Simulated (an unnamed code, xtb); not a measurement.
# Redistribution: C4H9Cl + CH4S → C4H10S + CH3Cl

Species: C4H9Cl (1-chlorobutane) `CCCCCl`, singlet; CH4S (methanethiol) `CS`, singlet; C4H10S (1-butanethiol) `CCCCS`, singlet; CH3Cl (chloromethane) `CCl`, singlet. The partners trade Cl for SH; both sit on C, so the bond types are kept.

Shapes, held fixed at every level: PBE0-D4/def2-TZVP. Flexible molecules stand in one conformer, not always the lowest. Programs: unnamed code, xtb 6.7.1. The zero-point and thermal change to 298 K, harmonic and unscaled (PBE0-D4/def2-TZVP), is +0.1 kJ/mol.

**The experiment to reproduce.** Tabulated heats of formation (Active Thermochemical Tables, CRC Handbook of Chemistry and Physics): C4H9Cl -154.4 (CRC); CH4S -22.9 (CRC); C4H10S -88.0 (CRC); CH3Cl -82.6 (ATcT) kJ/mol, which give ΔH(298 K) = +6.7 kJ/mol.

```csv
level,kind,ΔH (kJ/mol),computed − measured,core time (all species)
GFN1-xTB,semi-empirical,+2.1,-4.6,–
SPW92/def2-TZVPP,LDA,+7.0,+0.3,12 s
PBE0-D4/def2-TZVPP,global hybrid,+5.4,-1.3,23 s
wB97X-V/def2-TZVPP,range-separated hybrid,+5.7,-1.0,56 s
B2PLYP/def2-TZVPP,double hybrid,+5.2,-1.5,45 s
CCSD(T)/def2-SVP,coupled cluster or CI,+5.8,-0.8,38 s
CCSD/def2-SVP,coupled cluster or CI,+6.0,-0.7,–
CCSD(T)/CBS estimate,coupled cluster or CI,+4.6,-2.1,32 min
```

Nearest: SPW92/def2-TZVPP (+0.3); farthest: GFN1-xTB (-4.6). 8 of 8 levels lie within 10 kJ/mol. The heats of C4H9Cl come from older tables and can be uncertain by 10 kJ/mol or more. The CBS estimate extrapolates MP2 from def2-TZVPP and def2-QZVPP and adds CCSD(T) − MP2 in the triple-zeta set, cores frozen. Core time is wall time times threads, on shared x86 and Arm servers, and rough.

Time and hardware: 46 of the runs behind this, each on 1 to 4 threads of various AMD EPYC, Arm Neoverse and Intel Xeon processors (where recorded). Of these: xtb (22 runs), each on one thread; PBE0-D4/def2-TZVP vibrational analysis in the unnamed code (4 runs, 5 to 15 atoms), 7.5 s to 4.7 min each on 2 to 4 threads. Each time covers all that its run computed. Some hosts were shared with other jobs. The unnamed code was a development build.
